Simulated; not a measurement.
V (bcc (W type)): measured values beside static-lattice DFT from the program (plane waves, PAW), each functional on its own relaxed cell.

Basis and source of the measured values:
- a, V: static lattice; 0 K; static lattice: zero-point anharmonic expansion removed; as given in Daniel Mejia-Rodriguez, S. B. Trickey, Physical review. B. (2018), arXiv:1807.09216
- B₀: static lattice; 0 K; corrected for temperature and zero-point phonon effects; as given in H. Levämäki, M. P. J. Punkkinen, K. Kokko et al., Physical Review B (2014), arXiv:1402.3671
- C11, C12, C44: 0 K or low temperature; 0 K; extrapolated to 0 K; zero-point effects included; as given in Rui Wang, Xiaoxiao Ma, Linfeng Zhang et al., Physical Review Materials (2022), arXiv:2209.12322

```json
[
 {"quantity": "a (Å)", "measured": "3.021", "LDA": "2.926", "PBE": "___", "PBEsol": "2.958", "r²SCAN": "2.984"},
 {"quantity": "V (Å³/atom)", "measured": "13.79", "LDA": "12.52", "PBE": "___", "PBEsol": "12.94", "r²SCAN": "13.28"},
 {"quantity": "B₀ (GPa)", "measured": "161", "LDA": "210", "PBE": "___", "PBEsol": "197", "r²SCAN": "192"},
 {"quantity": "C11 (GPa)", "measured": "232", "LDA": "314", "PBE": "–", "PBEsol": "293", "r²SCAN": "278"},
 {"quantity": "C12 (GPa)", "measured": "119", "LDA": "158", "PBE": "–", "PBEsol": "150", "r²SCAN": "151"},
 {"quantity": "C44 (GPa)", "measured": "46.0", "LDA": "11.4", "PBE": "–", "PBEsol": "21.6", "r²SCAN": "15.1"}
]
```

### Question
Fill in the missing entries.

### Answer

- a (Å), PBE: 2.997
- V (Å³/atom), PBE: 13.45
- B₀ (GPa), PBE: 182

Errors where the measurement is reduced to the static lattice: a: LDA -3.1 %, PBE -0.8 %, PBEsol -2.1 %, r²SCAN -1.2 %; V: LDA -9.1 %, PBE -2.4 %, PBEsol -6.1 %, r²SCAN -3.6 %; B₀: LDA 30.3 %, PBE 13.0 %, PBEsol 22.2 %, r²SCAN 19.3 %.

Where the basis is not the static lattice, differences also hold thermal and zero-point effects, which the calculations leave out.

Began spin-polarised and lost the moments: V, bcc (W type) with PBE. All cells were relaxed under the symmetry of their starts (and spin orders); stability against distortions was not tested throughout. Named crystals with no word on spin ran without spin polarisation.

Potentials: the earlier of the program's two PAW sets. The files were generated under PBE; for other functionals the program regenerates the frozen cores, and for LDA and PBEsol the local potential too.

The program is a plane-wave DFT code.
